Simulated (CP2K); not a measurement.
# PBE/cc-pVDZ run of C3H6O (acetone)

What is the energy change on altering one bond length of C3H6O (acetone) at PBE/cc-pVDZ? 

Program for the calculation: CP2K 2026.2.

1 further run of the same task is left out (set aside as unsound or not needed).

**What was measured.**

From NIST CCCBDB, for the gas: dipole moment 2.88 D.

How close the calculation comes is told below.

**1. The molecule**

C3H6O: 10 atoms, total charge 0, spin state singlet. As SMILES, `CC(C)=O`. Geometry: relaxed at PBE0-D4/def2-TZVP.

Bond lengths: C1–C2 1.506 Å, C2–C3 1.506 Å, C2–O4 1.206 Å, C1–H5 1.093 Å, C1–H6 1.094 Å, C1–H7 1.088 Å, C3–H8 1.094 Å, C3–H9 1.088 Å, C3–H10 1.093 Å. Some angles: C1–C2–C3 116.4°, C1–C2–O4 121.8°, C3–C2–O4 121.8°, C2–C1–H5 110.6°, C2–C1–H6 109.7°, C2–C1–H7 110.1°, C2–C3–H8 109.7°, C2–C3–H9 110.1°, C2–C3–H10 110.6°, H5–C1–H6 106.8°.

**2. The energy at PBE/cc-pVDZ**

Input file run.inp:

```
&GLOBAL
   PROJECT run
   RUN_TYPE ENERGY
   PRINT_LEVEL MEDIUM
&END GLOBAL
&FORCE_EVAL
   METHOD QUICKSTEP
   &DFT
      BASIS_SET_FILE_NAME ./cc_pvdz.basis
      POTENTIAL_FILE_NAME POTENTIAL
      # Quickstep
      &QS
         METHOD GAPW
         EPS_DEFAULT 1.0E-10
      &END QS
      &MGRID
         CUTOFF 280
         REL_CUTOFF 50
         NGRIDS 4
      &END MGRID
      # cluster boundary conditions
      &POISSON
         PERIODIC NONE
         POISSON_SOLVER MULTIPOLE
      &END POISSON
      &SCF
         SCF_GUESS ATOMIC
         EPS_SCF 1.0E-07
         MAX_SCF 150
         ADDED_MOS 10
         &DIAGONALIZATION
            ALGORITHM STANDARD
         &END DIAGONALIZATION
         &MIXING
            METHOD DIRECT_P_MIXING
            ALPHA 0.4
         &END MIXING
      &END SCF
      # exchange and correlation
      &XC
         &XC_FUNCTIONAL
            &GGA_X_PBE
            &END GGA_X_PBE
            &GGA_C_PBE
            &END GGA_C_PBE
         &END XC_FUNCTIONAL
      &END XC
      &PRINT
         &MOMENTS
            PERIODIC F
            REFERENCE COM
            MAX_MOMENT 1
         &END MOMENTS
         &MO ON
            ENERGIES T
            OCCUPATION_NUMBERS T
            NDIGITS 6
            &EACH
               QS_SCF 0
            &END EACH
            ADD_LAST NUMERIC
         &END MO
         &LOWDIN ON
         &END LOWDIN
         &HIRSHFELD OFF
         &END HIRSHFELD
      &END PRINT
   &END DFT
   &SUBSYS
      # vacuum box
      &CELL
         ABC 10.1 10.2 10.2
         PERIODIC NONE
      &END CELL
      &COORD
         UNIT bohr
         C     -1.4428059     1.5943619    -1.1442292
         C      0.9410836     0.0882502    -0.7570243
         C      0.9922952    -1.6368808     1.5063007
         O      2.7117570     0.2547351    -2.1809329
         H     -3.0940486     0.3524339    -1.1551896
         H     -1.6979189     2.9116900     0.4289678
         H     -1.3375482     2.6444827    -2.9094223
         H     -0.4420069    -3.1106782     1.2918168
         H      2.8472504    -2.5050210     1.6928167
         H      0.5217534    -0.5933740     3.2265184
      &END COORD
      &TOPOLOGY
         &CENTER_COORDINATES
         &END CENTER_COORDINATES
      &END TOPOLOGY
      &KIND C
         BASIS_SET cc-pVDZ
         POTENTIAL ALL
         LEBEDEV_GRID 194
         RADIAL_GRID 100
      &END KIND
      &KIND O
         BASIS_SET cc-pVDZ
         POTENTIAL ALL
         LEBEDEV_GRID 194
         RADIAL_GRID 100
      &END KIND
      &KIND H
         BASIS_SET cc-pVDZ
         POTENTIAL ALL
         LEBEDEV_GRID 194
         RADIAL_GRID 100
      &END KIND
   &END SUBSYS
&END FORCE_EVAL
```

On the command line:

```bash
$ OMP_NUM_THREADS=1 cp2k.psmp run.inp > run.out
```

What it wrote:

```text
CP2K| version string:                                       CP2K version 2026.2
[...]
 GLOBAL| Method name                                                        CP2K
[...]
 GLOBAL| Run type                                                         ENERGY
[...]
 DFT| Spin restricted Kohn-Sham (RKS) calculation                            RKS
 DFT| Multiplicity                                                             1
[...]
 DFT| Charge                                                                   0
[...]
 FUNCTIONAL| GGA_X_PBE:
[...]
 FUNCTIONAL| GGA_C_PBE:
[...]
 QS| Method:                                                                GAPW
[...]
 QS| Density cutoff [a.u.]:                                                140.0
[...]
 QS| Relative density cutoff [a.u.]:                                        25.0
[...]
                             - Atoms:                                         10
[...]
                             - Spherical basis functions:                     86
[...]
 Number of electrons:                                                         32
[...]
     1 P_Mix/Diag. 0.40E+00    1.1     0.92161741      -193.4674130917 -1.93E+02
[...]
    16 DIIS/Diag.  0.41E-07    1.1     0.00000009      -192.9162384642 -2.27E-13
  *** SCF run converged in    16 steps ***
[...]
  Overlap energy of the core charge distribution:               0.00000733618713
  Self energy of the core charge distribution:               -168.71120383823850
  Core Hamiltonian energy:                                    -25.34847113964388
  Hartree energy:                                              59.93000208687376
  Exchange-correlation energy:                                -11.32057226285109
[...]
                     Mulliken Population Analysis
 #  Atom  Element  Kind  Atomic population                           Net charge
       1     C        1          6.023141                             -0.023141
       2     C        1          6.062272                             -0.062272
       3     C        1          6.022931                             -0.022931
       4     O        2          8.163914                             -0.163914
       5     H        3          0.955025                              0.044975
       6     H        3          0.947943                              0.052057
       7     H        3          0.960826                              0.039174
       8     H        3          0.947926                              0.052074
       9     H        3          0.960892                              0.039108
      10     H        3          0.955130                              0.044870
 # Total charge                             32.000000                  0.000000
[...]
  Dipole moment [Debye]
    X= -0.2003951E+01 Y= -0.1874425E+00 Z=  0.1612002E+01  Total=      2.5786637
 ENERGY| Total FORCE_EVAL ( QS ) energy [hartree]           -192.916238464209641
[...]
```

Wall time 19 s (1 thread of Arm Neoverse V1, shared host); peak memory 0.6 GiB.

**3. The distorted shape**

Input file qs.inp:

```
&GLOBAL
    PROJECT_NAME qs
    RUN_TYPE ENERGY
    PRINT_LEVEL MEDIUM
&END GLOBAL
&FORCE_EVAL
    METHOD QS
    &DFT
        BASIS_SET_FILE_NAME ./cc_pvdz.basis
        POTENTIAL_FILE_NAME POTENTIAL
        CHARGE 0
        MULTIPLICITY 1
        &QS
            METHOD GAPW
            EPS_DEFAULT 1.0E-10
        &END QS
        &MGRID
            CUTOFF 280
            REL_CUTOFF 50
            NGRIDS 4
        &END MGRID
        &POISSON
            PERIODIC NONE
            POISSON_SOLVER MULTIPOLE
        &END POISSON
        # SCF settings
        &SCF
            SCF_GUESS ATOMIC
            EPS_SCF 1.0E-07
            MAX_SCF 80
            ADDED_MOS 5
            &DIAGONALIZATION
                ALGORITHM STANDARD
            &END DIAGONALIZATION
            &MIXING
                METHOD DIRECT_P_MIXING
                ALPHA 0.4
            &END MIXING
        &END SCF
        &XC
            &XC_FUNCTIONAL
                &GGA_X_PBE
                &END GGA_X_PBE
                &GGA_C_PBE
                &END GGA_C_PBE
            &END XC_FUNCTIONAL
        &END XC
        # extra output
        &PRINT
            &MOMENTS
                PERIODIC F
                REFERENCE COM
                MAX_MOMENT 1
            &END MOMENTS
            &MO ON
                ENERGIES T
                OCCUPATION_NUMBERS T
                NDIGITS 6
                &EACH
                    QS_SCF 0
                &END EACH
                ADD_LAST NUMERIC
            &END MO
            &LOWDIN ON
            &END LOWDIN
            &HIRSHFELD OFF
            &END HIRSHFELD
            &MO_MOLDEN ON
                NDIGITS 8
            &END MO_MOLDEN
        &END PRINT
    &END DFT
    &SUBSYS
        &CELL
            ABC [angstrom] 10.5 10.4 10.3
            PERIODIC NONE
        &END CELL
        &COORD
            C     -1.141923     1.082783    -0.666966
            C      0.498000     0.046700    -0.400600
            C      0.525100    -0.866200     0.797100
            O      1.435000     0.134800    -1.154100
            H     -2.015723     0.425583    -0.672766
            H     -1.276923     1.779883     0.165534
            H     -1.086223     1.638483    -1.601066
            H     -0.233900    -1.646100     0.683600
            H      1.506700    -1.325600     0.895800
            H      0.276100    -0.314000     1.707400
        &END COORD
        &TOPOLOGY
            &CENTER_COORDINATES
            &END CENTER_COORDINATES
        &END TOPOLOGY
        &KIND C
            BASIS_SET cc-pVDZ
            POTENTIAL ALL
            LEBEDEV_GRID 194
            RADIAL_GRID 100
        &END KIND
        &KIND O
            BASIS_SET cc-pVDZ
            POTENTIAL ALL
            LEBEDEV_GRID 194
            RADIAL_GRID 100
        &END KIND
        &KIND H
            BASIS_SET cc-pVDZ
            POTENTIAL ALL
            LEBEDEV_GRID 194
            RADIAL_GRID 100
        &END KIND
    &END SUBSYS
&END FORCE_EVAL
```

On the command line:

```bash
$ OMP_NUM_THREADS=1 cp2k.psmp -i qs.inp > qs.out 2>&1
```

What it wrote:

```text
CP2K| version string:                                       CP2K version 2026.2
[...]
 GLOBAL| Method name                                                        CP2K
[...]
 GLOBAL| Run type                                                         ENERGY
[...]
 DFT| Spin restricted Kohn-Sham (RKS) calculation                            RKS
 DFT| Multiplicity                                                             1
[...]
 DFT| Charge                                                                   0
[...]
 FUNCTIONAL| GGA_X_PBE:
[...]
 FUNCTIONAL| GGA_C_PBE:
[...]
 QS| Method:                                                                GAPW
[...]
 QS| Density cutoff [a.u.]:                                                140.0
[...]
 QS| Relative density cutoff [a.u.]:                                        25.0
[...]
                             - Atoms:                                         10
[...]
                             - Spherical basis functions:                     86
[...]
 Number of electrons:                                                         32
[...]
     1 P_Mix/Diag. 0.40E+00    1.1     0.91840929      -193.1919964480 -1.93E+02
[...]
    21 DIIS/Diag.  0.11E-06    1.1     0.00000007      -192.8766136508  5.68E-14
  *** SCF run converged in    21 steps ***
[...]
  Overlap energy of the core charge distribution:               0.00000723568742
  Self energy of the core charge distribution:               -168.71120383823850
  Core Hamiltonian energy:                                    -25.72929825262401
  Hartree energy:                                              60.27925714691087
  Exchange-correlation energy:                                -11.19070724809520
[...]
                     Mulliken Population Analysis
 #  Atom  Element  Kind  Atomic population                           Net charge
       1     C        1          6.177626                             -0.177626
       2     C        1          5.991886                              0.008114
       3     C        1          6.005625                             -0.005625
       4     O        2          8.131218                             -0.131218
       5     H        3          0.956744                              0.043256
       6     H        3          0.953796                              0.046204
       7     H        3          0.950039                              0.049961
       8     H        3          0.937098                              0.062902
       9     H        3          0.953677                              0.046323
      10     H        3          0.942290                              0.057710
 # Total charge                             32.000000                 -0.000000
[...]
  Dipole moment [Debye]
    X= -0.1264744E+01 Y= -0.6866854E+00 Z=  0.1753513E+01  Total=      2.2684623
 ENERGY| Total FORCE_EVAL ( QS ) energy [hartree]           -192.876613650846338
[...]
```

It took 24 s on 1 thread of Arm Neoverse V1, shared host; peak memory 0.61 GiB.

**4. What came out**

At PBE/cc-pVDZ:

| quantity | value |
| --- | --- |
| first shape: total energy | -192.91624 Eh |
| first shape: dipole moment | 2.58 D |
| first shape: HOMO energy | -5.26 eV |
| first shape: LUMO energy | -1.19 eV |
| first shape: HOMO–LUMO gap | 4.07 eV |
| distorted shape: total energy | -192.87661 Eh |
| distorted shape: dipole moment | 2.27 D |
| distorted shape: HOMO energy | -5.49 eV |
| distorted shape: LUMO energy | -1.46 eV |
| distorted shape: HOMO–LUMO gap | 4.02 eV |
| energy change with the C1–C2 bond stretched from 1.506 to 1.958 Å | 1.078 eV |

**Reading.** With the C1–C2 bond stretched from 1.506 to 1.958 Å the energy rises by 1.08 eV (25 kcal/mol). The first shape isn't relaxed at this level, so the change isn't measured from a minimum. Experiment gives 2.88 D for the dipole moment (NIST CCCBDB), so the computed value is 0.30 D (10 %) too low.
